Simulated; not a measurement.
# AlH− (doublet): one geometry, many settings at distance Al1–H2 = 2.751 Å

Aim: run AlH− (doublet) at one geometry under a spread of methods and options, and see what each costs and gives.

Method: the settings change from run to run; program: unnamed code, Gaussian basis.

19 further runs of the same task are left out: 11 that didn't finish, 8 set aside as unsound or not needed.

**1. The system**

The geometry derives from a PBE0/def2-TZVPD stationary point (not a proven minimum). One bond is set to the value named and the two fragments are kept rigid.

2 atoms, charge -1, spin multiplicity 2.

Atoms are counted from 1 here; the program's logs count them from 0.

No contacts short enough for the rule that draws bonds.

**2. BCCD on UHF/aug-cc-pVDZ**

in.yaml reads:

```yaml
crystal:
  periodic: [false, false, false]
  atoms:
    - {symbol: Al, position_ang: [0.000000, 0.000000, 0.000000]}
    - {symbol: H, position_ang: [0.000000, 0.000000, 2.751000]}
basis:
  gaussian: {orbitals: aug-cc-pVDZ}
total_charge: -1
magnetization: {spin_polarized: true, initial_magnetization: 1}
correlation: {method: bccd, electrons: outside_noble_gas, diis_vectors: 12}
scf: {lower_state_search: light}
```

Started as:

```sh
$ dft run in.yaml --threads 1 --pin off --events-out ev --progress --plain --max-ram 2393MiB
```

The program printed (excerpt; [...] marks lines left out):

```text
Functional definition: HF
  name "HF"
  cite "Fock, Z. Phys. 61, 126 (1930) doi:10.1007/BF01340294"
  parent pbe
[...]
356 factors; integrals over basis functions are off by at most 7.0e-4 eV
[...]
mean field -6596.11966449 eV, -242.4029266597 hartree, gradient 7.1e-6 eV, S^2 0.825682; 19 other end points of the search recorded, 0 dependent functions left out
determinant -6596.11966449 eV, -242.4029266597 hartree, with singles and doubles -6598.53625634 eV, -242.4917347721 hartree
determinant -6595.29308235 eV, -242.3725503261 hartree, with singles and doubles -6596.97606966 eV, -242.4343989688 hartree
determinant -6595.17535880 eV, -242.3682240656 hartree, with singles and doubles -6597.56749980 eV, -242.4561336259 hartree
determinant -6595.13957522 eV, -242.3669090431 hartree, with singles and doubles -6596.84808945 eV, -242.4296957832 hartree
determinant -6594.48932092 eV, -242.3430126384 hartree, with singles and doubles -6596.47179835 eV, -242.4158673403 hartree
determinant -6594.21736509 eV, -242.3330184460 hartree, with singles and doubles -6596.26607876 eV, -242.4083072848 hartree
determinant -6594.08783692 eV, -242.3282583735 hartree, with singles and doubles -6596.54152328 eV, -242.4184296842 hartree
determinant -6593.89903476 eV, -242.3213200221 hartree, with singles and doubles -6595.32746966 eV, -242.3738140364 hartree
determinant -6593.52884776 eV, -242.3077159010 hartree, with singles and doubles -6595.16632737 eV, -242.3678921665 hartree
5 core orbitals not correlated: weight in the atoms' cores, before any rotation towards them, 1.000 or more for the frozen orbitals, at most 0.000 for the correlated occupied ones
reference -6596.11966449 eV, -242.4029266597 hartree; 3, 2 occupied and 28, 29 virtual orbitals, 356 factors
second order -1.66364194 eV of doubles, -0.00000000 eV of singles
cycle   1  -2.41774094 eV  change   -1.1e-3 eV  update   1.2e-2
[...]
cycle  11  -2.41125011 eV  change    3.4e-6 eV  update   5.2e-6
Total energy: -6598.53091461 eV, -242.4915384670 hartree
```

Run time: 2 s. Hardware: 1 thread of Arm Neoverse V2, shared host.

From the report: ⟨S²⟩ of the determinant 0.826 (pure doublet: 0.75); correlation -2.4113 eV; largest double amplitude 0.09.

**3. HF/STO-3G**

in.yaml reads:

```yaml
crystal:
  periodic: [false, false, false]
  atoms:
    - {symbol: Al, position_ang: [0.000000, 0.000000, 0.000000]}
    - {symbol: H, position_ang: [0.000000, 0.000000, 2.751000]}
basis:
  gaussian: {orbitals: STO-3G}
total_charge: -1
magnetization: {spin_polarized: false, initial_magnetization: 1}
hamiltonian: {xc: hf}
output: {forces: true, orbitals: {seedname: orbitals}}
```

Launched as before.

The program printed:

```text
Functional definition: HF
  name "HF"
  cite "Fock, Z. Phys. 61, 126 (1930) doi:10.1007/BF01340294"
  parent pbe
  exchange = exact_x
  correlation = 0
101 factors; integrals over basis functions are off by at most 3.3e-5 eV
mean field evaluation 1: about -6504.5668 eV, gradient 6.6e0 eV
mean field evaluation 2: about -6504.5736 eV, gradient 6.5e0 eV
mean field evaluation 4: about -6505.1240 eV, gradient 1.5e-1 eV
mean field evaluation 8: about -6505.1228 eV, gradient 3.1e-4 eV
mean field evaluation 16: about -6505.0720 eV, gradient 5.3e-1 eV
mean field -6505.12277256 eV, -239.0588525612 hartree, gradient 2.8e-6 eV, S^2 0.750000; 0 other end points of the search recorded, 0 dependent functions left out
the calculation of the forces begins
reference -6505.12277256 eV, -239.0588525612 hartree; 8, 7 occupied and 2, 3 virtual orbitals, 101 factors
Total energy: -6505.12277256 eV, -239.0588525612 hartree
Atom 0 at     0.000000     0.000000     0.000000 Å, force     0.000000     0.000000     1.792972 eV/Å
Atom 1 at     0.000000     0.000000     2.751000 Å, force     0.000000    -0.000000    -1.792972 eV/Å
Dipole moment:    -0.000000    -0.000000    -1.887235 e Å
```

It took 0.06 s on 1 thread of Arm Neoverse V2, shared host.

**4. MP2 on ROHF/aug-cc-pVDZ**

in.yaml reads:

```yaml
crystal:
  periodic: [false, false, false]
  atoms:
    - {symbol: Al, position_ang: [0.000000, 0.000000, 0.000000]}
    - {symbol: H, position_ang: [0.000000, 0.000000, 2.751000]}
basis:
  gaussian: {orbitals: aug-cc-pVDZ, point_charges: [{charge: 1.00, position_ang: [3.741, -0.988, -0.696]}]}
total_charge: -1
magnetization: {spin_polarized: false, initial_magnetization: 1}
correlation: {method: mp2, electrons: outside_noble_gas}
output: {forces: true}
```

Launched as before.

The program printed (excerpt; [...] marks lines left out):

```text
Functional definition: HF
  name "HF"
  cite "Fock, Z. Phys. 61, 126 (1930) doi:10.1007/BF01340294"
  parent pbe
[...]
356 factors; integrals over basis functions are off by at most 7.0e-4 eV
[...]
mean field -6600.68604832 eV, -242.5707381701 hartree, gradient 3.2e-6 eV, S^2 0.750000; 2 other end points of the search recorded, 0 dependent functions left out
[...]
unrestricted determinant -6600.90223752 eV, -242.5786829765 hartree, S^2 1.2707
5 core orbitals not correlated: weight in the atoms' cores, before any rotation towards them, 1.000 or more for the frozen orbitals, at most 0.000 for the correlated occupied ones
reference -6600.68604832 eV, -242.5707381701 hartree; 3, 2 occupied and 28, 29 virtual orbitals, 356 factors
second order -1.70168543 eV of doubles, -0.01374946 eV of singles
[...]
Total energy: -6602.40148322 eV, -242.6337792397 hartree
Atom 0 at     0.000000     0.000000     0.000000 Å, force     1.302067    -0.343877     1.382530 eV/Å
Atom 1 at     0.000000     0.000000     2.751000 Å, force     0.082677    -0.021835    -1.700955 eV/Å
Dipole moment:    -1.848047     0.488070    -0.571473 e Å
```

Wall time 0.72 s (1 thread of Arm Neoverse V2, shared host).

**5. BCCD(T) on UHF/def2-SVPD**

in.yaml reads:

```yaml
crystal:
  periodic: [false, false, false]
  atoms:
    - {symbol: Al, position_ang: [0.000000, 0.000000, 0.000000]}
    - {symbol: H, position_ang: [0.000000, 0.000000, 2.751000]}
basis:
  gaussian: {orbitals: def2-SVPD}
total_charge: -1
magnetization: {spin_polarized: true, initial_magnetization: 1}
correlation: {method: bccd_t, electrons: outside_noble_gas, diis_vectors: 1}
scf: {lower_state_search: off}
```

Same command.

The program printed (excerpt; [...] marks lines left out):

```text
Functional definition: HF
  name "HF"
  cite "Fock, Z. Phys. 61, 126 (1930) doi:10.1007/BF01340294"
  parent pbe
[...]
291 factors; integrals over basis functions are off by at most 6.0e-4 eV
[...]
mean field -6593.55875193 eV, -242.3088148588 hartree, gradient 1.3e-6 eV, S^2 0.813465; 0 other end points of the search recorded, 0 dependent functions left out
5 core orbitals not correlated: weight in the atoms' cores, before any rotation towards them, 1.000 or more for the frozen orbitals, at most 0.000 for the correlated occupied ones
reference -6593.55875193 eV, -242.3088148588 hartree; 3, 2 occupied and 24, 25 virtual orbitals, 291 factors
second order -1.59553491 eV of doubles, -0.00000000 eV of singles
cycle   1  -2.03644862 eV  change   -4.4e-1 eV  update   8.1e-2
[...]
cycle  27  -2.30622188 eV  change    1.6e-6 eV  update   6.0e-6
perturbative correction -0.07535830 eV, -0.0027693665 hartree
Total energy: -6595.94033211 eV, -242.3963363162 hartree
Checks for a lower state left out: stability, starts, cluster_reference, orbital_swaps, neighbouring_geometries, increment
```

Wall time 0.42 s (1 thread of Arm Neoverse V2, shared host).

From the report: ⟨S²⟩ of the determinant 0.813 (pure doublet: 0.75); correlation -2.3816 eV; largest double amplitude 0.10.

**6. CCSD(T)/def2-mTZVP**

in.yaml reads:

```yaml
crystal:
  periodic: [false, false, false]
  atoms:
    - {symbol: Al, position_ang: [0.000000, 0.000000, 0.000000]}
    - {symbol: H, position_ang: [0.000000, 0.000000, 2.751000]}
basis:
  gaussian: {orbitals: def2-mTZVP}
total_charge: -1
magnetization: {spin_polarized: false, initial_magnetization: 1}
hamiltonian: {xc: {name: PBE}}
correlation: {method: ccsd_t, electrons: outside_noble_gas}
output: {forces: true}
```

Same command.

The program printed (excerpt; [...] marks lines left out):

```text
Functional definition: PBE
  name "PBE"
  cite "Perdew, Burke & Ernzerhof, Phys. Rev. Lett. 77, 3865 (1996) doi:10.1103/PhysRevLett.77.3865"
  parent pbe
[...]
229 factors; integrals over basis functions are off by at most 2.2e-4 eV
[...]
mean field -6606.81954312 eV, -242.7961399465 hartree, gradient 2.3e-6 eV, S^2 0.750000; 10 other end points of the search recorded, 0 dependent functions left out
[...]
5 core orbitals not correlated: weight in the atoms' cores, before any rotation towards them, 1.000 or more for the frozen orbitals, at most 0.000 for the correlated occupied ones
reference -6595.48064340 eV, -242.3794430675 hartree; 3, 2 occupied and 17, 18 virtual orbitals, 229 factors
second order -1.27637848 eV of doubles, -0.17960619 eV of singles
cycle   1  -1.70594875 eV  change   -2.6e-1 eV  update   7.0e-2
[...]
cycle  15  -1.91286605 eV  change   -5.2e-7 eV  update   4.9e-7
perturbative correction -0.04382383 eV, -0.0016104959 hartree
[...]
Total energy: -6597.43733328 eV, -242.4513500942 hartree
Atom 0 at     0.000000     0.000000     0.000000 Å, force     0.000000    -0.000000     0.989326 eV/Å
Atom 1 at     0.000000     0.000000     2.751000 Å, force     0.000000    -0.000000    -0.989326 eV/Å
Dipole moment:    -0.000000    -0.000000    -0.951425 e Å
```

Run time: 2.3 s. Hardware: 1 thread of Arm Neoverse V2, shared host.

From the report: correlation -1.9567 eV; T1 0.023; largest double amplitude 0.15. The orbitals are Kohn-Sham ones, so correlation energy and T1 don't compare with those on Hartree-Fock orbitals.

**7. BCCD(T)/aug-cc-pVDZ**

in.yaml reads:

```yaml
crystal:
  periodic: [false, false, false]
  atoms:
    - {symbol: Al, position_ang: [0.000000, 0.000000, 0.000000]}
    - {symbol: H, position_ang: [0.000000, 0.000000, 2.751000]}
basis:
  gaussian: {orbitals: aug-cc-pVDZ}
total_charge: -1
magnetization: {spin_polarized: true, initial_magnetization: 1}
hamiltonian: {xc: {name: r2SCAN}}
correlation: {method: bccd_t, electrons: outside_noble_gas, diis_vectors: 12}
output: {forces: true}
```

Same command.

The program printed (excerpt; [...] marks lines left out):

```text
Functional definition: r2SCAN
  name "r2SCAN"
  cite "Furness, Kaplan, Ning, Perdew & Sun, J. Phys. Chem. Lett. 11, 8208 (2020) doi:10.1021/acs.jpclett.0c02405"
  cite "Furness, Kaplan, Ning, Perdew & Sun, J. Phys. Chem. Lett. 11, 9248 (2020) doi:10.1021/acs.jpclett.0c03077"
  parent r2scan
[...]
356 factors; integrals over basis functions are off by at most 7.0e-4 eV
[...]
mean field -6609.87408831 eV, -242.9083924120 hartree, gradient 6.7e-6 eV, S^2 0.763472; 17 other end points of the search recorded, 0 dependent functions left out
5 core orbitals not correlated: weight in the atoms' cores, before any rotation towards them, 1.000 or more for the frozen orbitals, at most 0.000 for the correlated occupied ones
reference -6595.91110355 eV, -242.3952621863 hartree; 3, 2 occupied and 28, 29 virtual orbitals, 356 factors
second order -1.85298208 eV of doubles, -0.11920032 eV of singles
cycle   1  -2.35907848 eV  change   -3.9e-1 eV  update   8.0e-2
[...]
cycle  18  -2.59087847 eV  change    1.9e-7 eV  update   1.8e-7
perturbative correction -0.08481367 eV, -0.0031168449 hartree
[...]
Total energy: -6598.58679569 eV, -242.4935920588 hartree
Atom 0 at     0.000000     0.000000     0.000000 Å, force     0.000000    -0.000000     1.025228 eV/Å
Atom 1 at     0.000000     0.000000     2.751000 Å, force    -0.000000     0.000000    -1.025228 eV/Å
Dipole moment:    -0.000000     0.000000    -1.082686 e Å
```

Run time: 12 s. Hardware: 1 thread of Arm Neoverse V2, shared host.

From the report: ⟨S²⟩ of the determinant 0.763 (pure doublet: 0.75); correlation -2.6757 eV; largest double amplitude 0.09.

**8. The runs in one table**

Where basis and cores are those of an earlier FCI/aug-cc-pVDZ run (-6598.6542 eV), and the state is the same kind, the miss against it is given.

```csv
level,correlated,functions,energy (eV),from FCI (meV),time
BCCD on UHF/aug-cc-pVDZ,outside noble gas,36,-6598.5309,123.3,2 s
HF/STO-3G,,10,-6505.1228,,0.06 s
MP2 on ROHF/aug-cc-pVDZ (beside a point charge),outside noble gas,36,-6602.4015,,0.72 s
BCCD(T) on UHF/def2-SVPD,outside noble gas,32,-6595.9403,,0.42 s
CCSD(T)/def2-mTZVP (on PBE orbitals),outside noble gas,25,-6597.4373,,2.3 s
BCCD(T)/aug-cc-pVDZ (on r2SCAN orbitals),outside noble gas,36,-6598.5868,67.4,12 s
```

**9. Outcome**

```
quantity                                           value
    runs                                               6
quickest                               HF/STO-3G, 0.06 s
 slowest  BCCD(T)/aug-cc-pVDZ (on r2SCAN orbitals), 12 s
```

**Reading.** Total energies in different bases, with other cores or another treatment of relativity can't be set against each other. BCCD(T)/aug-cc-pVDZ (on r2SCAN orbitals) took 192 times as long as HF/STO-3G; the jobs differ in more than the method. Among the correlated runs with a miss given, it spans +67 to +123 meV. Cores frozen from Kohn-Sham orbitals shift the total energy.
